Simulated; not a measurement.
# AlNH (quartet): wB97X-V, wB97M-V, B2PLYP over a scan of the scale of all distances, 6-31G, part 2 of 3

Gaussian basis; 6-31G, all electrons in the functionals, frozen cores in the correlation of double hybrids and RPA.

## Step 13: wB97M-V, 1.295

in.yaml reads:

```yaml
crystal:
  periodic: [false, false, false]
  atoms:
    - {symbol: Al, position_ang: [0.000000, -0.041294, 0.893482]}
    - {symbol: N, position_ang: [0.000000, 0.156532, -1.570708]}
    - {symbol: H, position_ang: [0.000000, -1.069831, -2.090478]}
basis:
  gaussian: {orbitals: 6-31G}
magnetization: {spin_polarized: true, initial_magnetization: 3}
hamiltonian: {xc: {name: wB97M-V}}
output: {forces: true, orbitals: {seedname: orbitals}}
```

The run is started by

```console
> dft run in.yaml --threads 1 --pin off --events-out ev --progress --plain --max-ram 2393MiB
```

What it wrote:

```text
Functional definition: wB97M-V
  name "wB97M-V"
  cite "Mardirossian & Head-Gordon, J. Chem. Phys. 144, 214110 (2016) doi:10.1063/1.4952647"
  cite "Becke, J. Chem. Phys. 107, 8554 (1997) doi:10.1063/1.475007"
  cite "Vydrov & Van Voorhis, J. Chem. Phys. 133, 244103 (2010) doi:10.1063/1.3521275"
  # Of w^i u^j: cxij and so on, Table III.
  parameter omega = 0.3/bohr
  parameter cx = 0.15
  parameter cx01 = 1.007
  parameter cx10 = 0.259
  parameter css00 = 0.443
  parameter css04 = -1.437
  parameter css10 = -4.535
  parameter css20 = -3.390
  parameter css43 = 4.278
  parameter cos00 = 1.000
  parameter cos10 = 1.358
  parameter cos20 = 2.924
  parameter cos21 = -8.812
  parameter cos60 = -1.390
  parameter cos61 = 9.142
  parameter b = 6.0
  parameter c = 0.01
  gx(w, u) = 1 - cx + cx01*u + cx10*w
  gss(w, u) = css00 + css04*u^4 + css10*w + css20*w^2 + css43*w^4*u^3
  gos(w, u) = cos00 + cos10*w + (cos20 + cos21*u)*w^2 + (cos60 + cos61*u)*w^6
  exchange = spin_sum(e_x_unif_sr(omega)*gx(b97_w, b97_u_x)) + cx*exact_x_sr(omega) + exact_x_lr(omega)
  correlation = spin_sum(e_c_pw_mod_same_spin*gss(b97_w, b97_u_same))
      + integral(e_c_pw_mod_opposite_spin*gos(b97_w_opposite, b97_u_opposite)) + vv10(b, c)
302 factors; integrals over basis functions are off by at most 2.7e-4 eV
121 factors; integrals over basis functions are off by at most 5.0e-6 eV
mean field evaluation 1: about -8091.4889 eV, gradient 1.6e1 eV
mean field evaluation 2: about -8091.7405 eV, gradient 2.1e1 eV
mean field evaluation 4: about -8094.7018 eV, gradient 1.7e0 eV
mean field evaluation 8: about -8095.1725 eV, gradient 4.4e-1 eV
mean field evaluation 16: about -8095.2056 eV, gradient 4.0e-2 eV
mean field evaluation 32: about -8095.2057 eV, gradient 9.8e-6 eV
mean field -8095.20570632 eV, -297.4933225797 hartree, gradient 1.8e-8 eV, S^2 3.778114; 3 other end points of the search recorded, 0 dependent functions left out
the calculation of the forces begins
reference -8095.20573926 eV, -297.4933237904 hartree; 12, 9 occupied and 12, 15 virtual orbitals, 302 factors
Total energy: -8095.20573926 eV, -297.4933237904 hartree
Atom 0 at     0.000000    -0.041294     0.893482 Å, force     0.000000     0.006296    -0.265404 eV/Å
Atom 1 at     0.000000     0.156532    -1.570708 Å, force    -0.000000    -3.992016    -1.454028 eV/Å
Atom 2 at     0.000000    -1.069831    -2.090478 Å, force     0.000000     3.985720     1.719432 eV/Å
Dipole moment:    -0.000000    -0.215399    -0.208112 e Å
```

Run time: 11 s. Hardware: 1 thread of Arm Neoverse V2, shared host.

From the report: ⟨S²⟩ of the determinant 3.778 (pure quartet: 3.75).

From 1.000: +82.6 kJ/mol.

## Step 14: wB97M-V, 1.494

in.yaml reads:

```yaml
crystal:
  periodic: [false, false, false]
  atoms:
    - {symbol: Al, position_ang: [0.000000, -0.047639, 1.030781]}
    - {symbol: N, position_ang: [0.000000, 0.180586, -1.812075]}
    - {symbol: H, position_ang: [0.000000, -1.234229, -2.411718]}
basis:
  gaussian: {orbitals: 6-31G}
magnetization: {spin_polarized: true, initial_magnetization: 3}
hamiltonian: {xc: {name: wB97M-V}}
output: {orbitals: {seedname: orbitals}}
```

The command is unchanged.

What it wrote:

```text
Functional definition: wB97M-V
  name "wB97M-V"
  cite "Mardirossian & Head-Gordon, J. Chem. Phys. 144, 214110 (2016) doi:10.1063/1.4952647"
  cite "Becke, J. Chem. Phys. 107, 8554 (1997) doi:10.1063/1.475007"
  cite "Vydrov & Van Voorhis, J. Chem. Phys. 133, 244103 (2010) doi:10.1063/1.3521275"
  # Of w^i u^j: cxij and so on, Table III.
  parameter omega = 0.3/bohr
  parameter cx = 0.15
  parameter cx01 = 1.007
  parameter cx10 = 0.259
  parameter css00 = 0.443
  parameter css04 = -1.437
  parameter css10 = -4.535
  parameter css20 = -3.390
  parameter css43 = 4.278
  parameter cos00 = 1.000
  parameter cos10 = 1.358
  parameter cos20 = 2.924
  parameter cos21 = -8.812
  parameter cos60 = -1.390
  parameter cos61 = 9.142
  parameter b = 6.0
  parameter c = 0.01
  gx(w, u) = 1 - cx + cx01*u + cx10*w
  gss(w, u) = css00 + css04*u^4 + css10*w + css20*w^2 + css43*w^4*u^3
  gos(w, u) = cos00 + cos10*w + (cos20 + cos21*u)*w^2 + (cos60 + cos61*u)*w^6
  exchange = spin_sum(e_x_unif_sr(omega)*gx(b97_w, b97_u_x)) + cx*exact_x_sr(omega) + exact_x_lr(omega)
  correlation = spin_sum(e_c_pw_mod_same_spin*gss(b97_w, b97_u_same))
      + integral(e_c_pw_mod_opposite_spin*gos(b97_w_opposite, b97_u_opposite)) + vv10(b, c)
302 factors; integrals over basis functions are off by at most 2.6e-4 eV
121 factors; integrals over basis functions are off by at most 1.0e-5 eV
mean field evaluation 1: about -8089.9756 eV, gradient 1.6e1 eV
mean field evaluation 2: about -8086.3314 eV, gradient 3.2e1 eV
mean field evaluation 4: about -8093.8132 eV, gradient 2.7e0 eV
mean field evaluation 8: about -8094.0492 eV, gradient 9.2e-1 eV
mean field evaluation 16: about -8094.2300 eV, gradient 2.6e-1 eV
mean field evaluation 32: about -8094.2391 eV, gradient 9.5e-5 eV
mean field -8094.23913603 eV, -297.4578017769 hartree, gradient 7.3e-6 eV, S^2 3.835324; 3 other end points of the search recorded, 0 dependent functions left out
reference -8094.23916936 eV, -297.4578030018 hartree; 12, 9 occupied and 12, 15 virtual orbitals, 302 factors
Total energy: -8094.23916936 eV, -297.4578030018 hartree
```

Run time: 10 s. Hardware: 1 thread of Arm Neoverse V2, shared host.

From the report: ⟨S²⟩ of the determinant 3.835 (pure quartet: 3.75).

From 1.000: +175.9 kJ/mol.

## Step 15: wB97M-V, 1.730

in.yaml reads:

```yaml
crystal:
  periodic: [false, false, false]
  atoms:
    - {symbol: Al, position_ang: [0.000000, -0.055165, 1.193609]}
    - {symbol: N, position_ang: [0.000000, 0.209112, -2.098320]}
    - {symbol: H, position_ang: [0.000000, -1.429195, -2.792685]}
basis:
  gaussian: {orbitals: 6-31G}
magnetization: {spin_polarized: true, initial_magnetization: 3}
hamiltonian: {xc: {name: wB97M-V}}
output: {orbitals: {seedname: orbitals}}
```

Launched as before.

What it wrote:

```text
Functional definition: wB97M-V
  name "wB97M-V"
  cite "Mardirossian & Head-Gordon, J. Chem. Phys. 144, 214110 (2016) doi:10.1063/1.4952647"
  cite "Becke, J. Chem. Phys. 107, 8554 (1997) doi:10.1063/1.475007"
  cite "Vydrov & Van Voorhis, J. Chem. Phys. 133, 244103 (2010) doi:10.1063/1.3521275"
  # Of w^i u^j: cxij and so on, Table III.
  parameter omega = 0.3/bohr
  parameter cx = 0.15
  parameter cx01 = 1.007
  parameter cx10 = 0.259
  parameter css00 = 0.443
  parameter css04 = -1.437
  parameter css10 = -4.535
  parameter css20 = -3.390
  parameter css43 = 4.278
  parameter cos00 = 1.000
  parameter cos10 = 1.358
  parameter cos20 = 2.924
  parameter cos21 = -8.812
  parameter cos60 = -1.390
  parameter cos61 = 9.142
  parameter b = 6.0
  parameter c = 0.01
  gx(w, u) = 1 - cx + cx01*u + cx10*w
  gss(w, u) = css00 + css04*u^4 + css10*w + css20*w^2 + css43*w^4*u^3
  gos(w, u) = cos00 + cos10*w + (cos20 + cos21*u)*w^2 + (cos60 + cos61*u)*w^6
  exchange = spin_sum(e_x_unif_sr(omega)*gx(b97_w, b97_u_x)) + cx*exact_x_sr(omega) + exact_x_lr(omega)
  correlation = spin_sum(e_c_pw_mod_same_spin*gss(b97_w, b97_u_same))
      + integral(e_c_pw_mod_opposite_spin*gos(b97_w_opposite, b97_u_opposite)) + vv10(b, c)
302 factors; integrals over basis functions are off by at most 2.5e-4 eV
121 factors; integrals over basis functions are off by at most 9.0e-6 eV
mean field evaluation 1: about -8089.5711 eV, gradient 1.5e1 eV
mean field evaluation 2: about -8078.0163 eV, gradient 3.9e1 eV
mean field evaluation 4: about -8092.3593 eV, gradient 2.6e0 eV
mean field evaluation 8: about -8092.9620 eV, gradient 1.2e0 eV
mean field evaluation 16: about -8093.3426 eV, gradient 6.4e-1 eV
mean field evaluation 32: about -8093.3605 eV, gradient 5.6e-4 eV
mean field evaluation 64: about -8093.2420 eV, gradient 6.2e-1 eV
mean field -8093.36052972 eV, -297.4255135905 hartree, gradient 8.7e-6 eV, S^2 4.127726; 3 other end points of the search recorded, 0 dependent functions left out
reference -8093.36056348 eV, -297.4255148311 hartree; 12, 9 occupied and 12, 15 virtual orbitals, 302 factors
Total energy: -8093.36056348 eV, -297.4255148311 hartree
```

Wall time 9.5 s (1 thread of Arm Neoverse V2, shared host).

From the report: ⟨S²⟩ of the determinant 4.128 (pure quartet: 3.75).

From 1.000: +260.7 kJ/mol.

## Step 16: wB97M-V, 2.023

in.yaml reads:

```yaml
crystal:
  periodic: [false, false, false]
  atoms:
    - {symbol: Al, position_ang: [0.000000, -0.064508, 1.395763]}
    - {symbol: N, position_ang: [0.000000, 0.244528, -2.453700]}
    - {symbol: H, position_ang: [0.000000, -1.671249, -3.265666]}
basis:
  gaussian: {orbitals: 6-31G}
magnetization: {spin_polarized: true, initial_magnetization: 3}
hamiltonian: {xc: {name: wB97M-V}}
output: {forces: true, orbitals: {seedname: orbitals}}
```

Launched as before.

What it wrote:

```text
Functional definition: wB97M-V
  name "wB97M-V"
  cite "Mardirossian & Head-Gordon, J. Chem. Phys. 144, 214110 (2016) doi:10.1063/1.4952647"
  cite "Becke, J. Chem. Phys. 107, 8554 (1997) doi:10.1063/1.475007"
  cite "Vydrov & Van Voorhis, J. Chem. Phys. 133, 244103 (2010) doi:10.1063/1.3521275"
  # Of w^i u^j: cxij and so on, Table III.
  parameter omega = 0.3/bohr
  parameter cx = 0.15
  parameter cx01 = 1.007
  parameter cx10 = 0.259
  parameter css00 = 0.443
  parameter css04 = -1.437
  parameter css10 = -4.535
  parameter css20 = -3.390
  parameter css43 = 4.278
  parameter cos00 = 1.000
  parameter cos10 = 1.358
  parameter cos20 = 2.924
  parameter cos21 = -8.812
  parameter cos60 = -1.390
  parameter cos61 = 9.142
  parameter b = 6.0
  parameter c = 0.01
  gx(w, u) = 1 - cx + cx01*u + cx10*w
  gss(w, u) = css00 + css04*u^4 + css10*w + css20*w^2 + css43*w^4*u^3
  gos(w, u) = cos00 + cos10*w + (cos20 + cos21*u)*w^2 + (cos60 + cos61*u)*w^6
  exchange = spin_sum(e_x_unif_sr(omega)*gx(b97_w, b97_u_x)) + cx*exact_x_sr(omega) + exact_x_lr(omega)
  correlation = spin_sum(e_c_pw_mod_same_spin*gss(b97_w, b97_u_same))
      + integral(e_c_pw_mod_opposite_spin*gos(b97_w_opposite, b97_u_opposite)) + vv10(b, c)
302 factors; integrals over basis functions are off by at most 2.2e-4 eV
121 factors; integrals over basis functions are off by at most 2.0e-5 eV
mean field evaluation 1: about -8089.0842 eV, gradient 1.4e1 eV
mean field evaluation 2: about -8068.5344 eV, gradient 4.4e1 eV
mean field evaluation 4: about -8091.2153 eV, gradient 3.0e0 eV
mean field evaluation 8: about -8091.2909 eV, gradient 1.0e0 eV
mean field evaluation 16: about -8092.1753 eV, gradient 1.8e-1 eV
mean field evaluation 32: about -8092.1764 eV, gradient 2.0e-5 eV
mean field evaluation 64: about -8092.8182 eV, gradient 3.6e-4 eV
mean field evaluation 96: about -8092.1763 eV, gradient 5.5e-3 eV
mean field evaluation 128: about -8092.1764 eV, gradient 7.0e-4 eV
mean field -8092.81820065 eV, -297.4055833646 hartree, gradient 3.9e-10 eV, S^2 4.481231; 7 other end points of the search recorded, 0 dependent functions left out
the calculation of the forces begins
reference -8092.81823492 eV, -297.4055846242 hartree; 12, 9 occupied and 12, 15 virtual orbitals, 302 factors
Total energy: -8092.81823492 eV, -297.4055846242 hartree
Atom 0 at     0.000000    -0.064508     1.395763 Å, force    -0.000000    -0.000789    -0.037676 eV/Å
Atom 1 at     0.000000     0.244528    -2.453700 Å, force    -0.000000    -0.941765    -0.369471 eV/Å
Atom 2 at     0.000000    -1.671249    -3.265666 Å, force    -0.000000     0.942554     0.407148 eV/Å
Dipole moment:     0.000000    -0.067098    -0.054745 e Å
```

Wall time 32 s (1 thread of Arm Neoverse V2, shared host).

From the report: ⟨S²⟩ of the determinant 4.481 (pure quartet: 3.75). The determinant is far from a pure spin state, so its energy mixes those of several spin states (harmless only where they are near-degenerate, as at dissociation).

From 1.000: +313.0 kJ/mol.

## Step 17: wB97M-V, 2.397

in.yaml reads:

```yaml
crystal:
  periodic: [false, false, false]
  atoms:
    - {symbol: Al, position_ang: [0.000000, -0.076433, 1.653803]}
    - {symbol: N, position_ang: [0.000000, 0.289735, -2.907326]}
    - {symbol: H, position_ang: [0.000000, -1.980219, -3.869402]}
basis:
  gaussian: {orbitals: 6-31G}
magnetization: {spin_polarized: true, initial_magnetization: 3}
hamiltonian: {xc: {name: wB97M-V}}
output: {orbitals: {seedname: orbitals}}
```

The command is unchanged.

What it wrote:

```text
Functional definition: wB97M-V
  name "wB97M-V"
  cite "Mardirossian & Head-Gordon, J. Chem. Phys. 144, 214110 (2016) doi:10.1063/1.4952647"
  cite "Becke, J. Chem. Phys. 107, 8554 (1997) doi:10.1063/1.475007"
  cite "Vydrov & Van Voorhis, J. Chem. Phys. 133, 244103 (2010) doi:10.1063/1.3521275"
  # Of w^i u^j: cxij and so on, Table III.
  parameter omega = 0.3/bohr
  parameter cx = 0.15
  parameter cx01 = 1.007
  parameter cx10 = 0.259
  parameter css00 = 0.443
  parameter css04 = -1.437
  parameter css10 = -4.535
  parameter css20 = -3.390
  parameter css43 = 4.278
  parameter cos00 = 1.000
  parameter cos10 = 1.358
  parameter cos20 = 2.924
  parameter cos21 = -8.812
  parameter cos60 = -1.390
  parameter cos61 = 9.142
  parameter b = 6.0
  parameter c = 0.01
  gx(w, u) = 1 - cx + cx01*u + cx10*w
  gss(w, u) = css00 + css04*u^4 + css10*w + css20*w^2 + css43*w^4*u^3
  gos(w, u) = cos00 + cos10*w + (cos20 + cos21*u)*w^2 + (cos60 + cos61*u)*w^6
  exchange = spin_sum(e_x_unif_sr(omega)*gx(b97_w, b97_u_x)) + cx*exact_x_sr(omega) + exact_x_lr(omega)
  correlation = spin_sum(e_c_pw_mod_same_spin*gss(b97_w, b97_u_same))
      + integral(e_c_pw_mod_opposite_spin*gos(b97_w_opposite, b97_u_opposite)) + vv10(b, c)
304 factors; integrals over basis functions are off by at most 3.1e-4 eV
121 factors; integrals over basis functions are off by at most 2.4e-5 eV
mean field evaluation 1: about -8088.4228 eV, gradient 1.3e1 eV
mean field evaluation 2: about -8023.6655 eV, gradient 6.6e1 eV
mean field evaluation 4: about -8090.6803 eV, gradient 1.1e1 eV
mean field evaluation 8: about -8091.6873 eV, gradient 7.7e0 eV
mean field evaluation 16: about -8092.3550 eV, gradient 1.2e-1 eV
mean field evaluation 32: about -8092.5719 eV, gradient 1.5e-2 eV
mean field evaluation 64: about -8092.3595 eV, gradient 3.2e-4 eV
mean field evaluation 96: about -8092.5720 eV, gradient 2.9e-6 eV
mean field -8092.57196700 eV, -297.3965344450 hartree, gradient 2.9e-6 eV, S^2 4.670490; 6 other end points of the search recorded, 0 dependent functions left out
reference -8092.57200370 eV, -297.3965357938 hartree; 12, 9 occupied and 12, 15 virtual orbitals, 304 factors
Total energy: -8092.57200370 eV, -297.3965357938 hartree
```

Wall time 33 s (1 thread of Arm Neoverse V2, shared host).

From the report: ⟨S²⟩ of the determinant 4.670 (pure quartet: 3.75). The determinant is far from a pure spin state, so its energy mixes those of several spin states (harmless only where they are near-degenerate, as at dissociation).

From 1.000: +336.7 kJ/mol.

## Step 18: B2PLYP, 0.870

in.yaml reads:

```yaml
crystal:
  periodic: [false, false, false]
  atoms:
    - {symbol: Al, position_ang: [0.000000, -0.027742, 0.600254]}
    - {symbol: N, position_ang: [0.000000, 0.105160, -1.055225]}
    - {symbol: H, position_ang: [0.000000, -0.718728, -1.404414]}
basis:
  gaussian: {orbitals: 6-31G}
magnetization: {spin_polarized: true, initial_magnetization: 3}
hamiltonian: {xc: {name: B2PLYP}}
correlation: {electrons: outside_noble_gas}
```

The command is unchanged.

What it wrote (excerpt; [...] marks lines left out):

```text
Functional definition: B2PLYP
  name "B2PLYP"
  cite "Grimme, J. Chem. Phys. 124, 034108 (2006) doi:10.1063/1.2148954"
  cite "Becke, Phys. Rev. A 38, 3098 (1988) doi:10.1103/PhysRevA.38.3098"
  cite "Lee, Yang & Parr, Phys. Rev. B 37, 785 (1988) doi:10.1103/PhysRevB.37.785"
[...]
303 factors; integrals over basis functions are off by at most 3.0e-4 eV
[...]
mean field -8089.42365340 eV, -297.2808360543 hartree, gradient 5.7e-10 eV, S^2 3.755142; 4 other end points of the search recorded, 0 dependent functions left out
6 core orbitals not correlated: weight in the atoms' cores, before any rotation towards them, 1.000 or more for the frozen orbitals, at most 0.000 for the correlated occupied ones
reference -8089.42376780 eV, -297.2808402582 hartree; 6, 3 occupied and 12, 15 virtual orbitals, 303 factors
second order -3.20292972 eV of doubles, -0.00000000 eV of singles
Total energy: -8090.28855882 eV, -297.3126207422 hartree
```

Wall time 3.5 s (1 thread of Arm Neoverse V2, shared host).

From the report: ⟨S²⟩ of the determinant 3.755 (pure quartet: 3.75).

## Step 19: B2PLYP, 1.000

in.yaml reads:

```yaml
crystal:
  periodic: [false, false, false]
  atoms:
    - {symbol: Al, position_ang: [0.000000, -0.031887, 0.689947]}
    - {symbol: N, position_ang: [0.000000, 0.120874, -1.212902]}
    - {symbol: H, position_ang: [0.000000, -0.826124, -1.614269]}
basis:
  gaussian: {orbitals: 6-31G}
magnetization: {spin_polarized: true, initial_magnetization: 3}
hamiltonian: {xc: {name: B2PLYP}}
correlation: {electrons: outside_noble_gas}
```

Launched as before.

What it wrote (excerpt; [...] marks lines left out):

```text
Functional definition: B2PLYP
  name "B2PLYP"
  cite "Grimme, J. Chem. Phys. 124, 034108 (2006) doi:10.1063/1.2148954"
  cite "Becke, Phys. Rev. A 38, 3098 (1988) doi:10.1103/PhysRevA.38.3098"
  cite "Lee, Yang & Parr, Phys. Rev. B 37, 785 (1988) doi:10.1103/PhysRevB.37.785"
[...]
302 factors; integrals over basis functions are off by at most 2.8e-4 eV
[...]
mean field -8090.95401063 eV, -297.3370756451 hartree, gradient 7.5e-6 eV, S^2 3.765400; 4 other end points of the search recorded, 0 dependent functions left out
6 core orbitals not correlated: weight in the atoms' cores, before any rotation towards them, 1.000 or more for the frozen orbitals, at most 0.000 for the correlated occupied ones
reference -8090.95412372 eV, -297.3370798010 hartree; 6, 3 occupied and 12, 15 virtual orbitals, 302 factors
second order -3.46660553 eV of doubles, -0.00000000 eV of singles
Total energy: -8091.89010721 eV, -297.3714765600 hartree
```

Wall time 1.2 s (1 thread of Arm Neoverse V2, shared host).

From the report: ⟨S²⟩ of the determinant 3.765 (pure quartet: 3.75).

## Step 20: B2PLYP, 1.103

in.yaml reads:

```yaml
crystal:
  periodic: [false, false, false]
  atoms:
    - {symbol: Al, position_ang: [0.000000, -0.035171, 0.761012]}
    - {symbol: N, position_ang: [0.000000, 0.133324, -1.337831]}
    - {symbol: H, position_ang: [0.000000, -0.911215, -1.780538]}
basis:
  gaussian: {orbitals: 6-31G}
magnetization: {spin_polarized: true, initial_magnetization: 3}
hamiltonian: {xc: {name: B2PLYP}}
correlation: {electrons: outside_noble_gas}
```

Launched as before.

What it wrote (excerpt; [...] marks lines left out):

```text
Functional definition: B2PLYP
  name "B2PLYP"
  cite "Grimme, J. Chem. Phys. 124, 034108 (2006) doi:10.1063/1.2148954"
  cite "Becke, Phys. Rev. A 38, 3098 (1988) doi:10.1103/PhysRevA.38.3098"
  cite "Lee, Yang & Parr, Phys. Rev. B 37, 785 (1988) doi:10.1103/PhysRevB.37.785"
[...]
302 factors; integrals over basis functions are off by at most 2.6e-4 eV
[...]
mean field -8090.92033225 eV, -297.3358379874 hartree, gradient 8.7e-6 eV, S^2 3.779335; 2 other end points of the search recorded, 0 dependent functions left out
6 core orbitals not correlated: weight in the atoms' cores, before any rotation towards them, 1.000 or more for the frozen orbitals, at most 0.000 for the correlated occupied ones
reference -8090.92044561 eV, -297.3358421534 hartree; 6, 3 occupied and 12, 15 virtual orbitals, 302 factors
second order -3.46004445 eV of doubles, -0.00000000 eV of singles
Total energy: -8091.85465761 eV, -297.3701738113 hartree
```

Run time: 1.3 s. Hardware: 1 thread of Arm Neoverse V2, shared host.

From the report: ⟨S²⟩ of the determinant 3.779 (pure quartet: 3.75).

From 1.000: +3.4 kJ/mol.

## Step 21: B2PLYP, 1.295

in.yaml reads:

```yaml
crystal:
  periodic: [false, false, false]
  atoms:
    - {symbol: Al, position_ang: [0.000000, -0.041294, 0.893482]}
    - {symbol: N, position_ang: [0.000000, 0.156532, -1.570708]}
    - {symbol: H, position_ang: [0.000000, -1.069831, -2.090478]}
basis:
  gaussian: {orbitals: 6-31G}
magnetization: {spin_polarized: true, initial_magnetization: 3}
hamiltonian: {xc: {name: B2PLYP}}
correlation: {electrons: outside_noble_gas}
```

Launched as before.

What it wrote (excerpt; [...] marks lines left out):

```text
Functional definition: B2PLYP
  name "B2PLYP"
  cite "Grimme, J. Chem. Phys. 124, 034108 (2006) doi:10.1063/1.2148954"
  cite "Becke, Phys. Rev. A 38, 3098 (1988) doi:10.1103/PhysRevA.38.3098"
  cite "Lee, Yang & Parr, Phys. Rev. B 37, 785 (1988) doi:10.1103/PhysRevB.37.785"
[...]
302 factors; integrals over basis functions are off by at most 2.7e-4 eV
[...]
mean field -8090.13545667 eV, -297.3069943417 hartree, gradient 8.8e-9 eV, S^2 3.798970; 4 other end points of the search recorded, 0 dependent functions left out
6 core orbitals not correlated: weight in the atoms' cores, before any rotation towards them, 1.000 or more for the frozen orbitals, at most 0.000 for the correlated occupied ones
reference -8090.13557341 eV, -297.3069986321 hartree; 6, 3 occupied and 12, 15 virtual orbitals, 302 factors
second order -3.21025080 eV of doubles, -0.00000000 eV of singles
Total energy: -8091.00234113 eV, -297.3388517581 hartree
```

Run time: 2.3 s. Hardware: 1 thread of Arm Neoverse V2, shared host.

From the report: ⟨S²⟩ of the determinant 3.799 (pure quartet: 3.75).

From 1.000: +85.7 kJ/mol.

(Continued in part 3 of 3.)
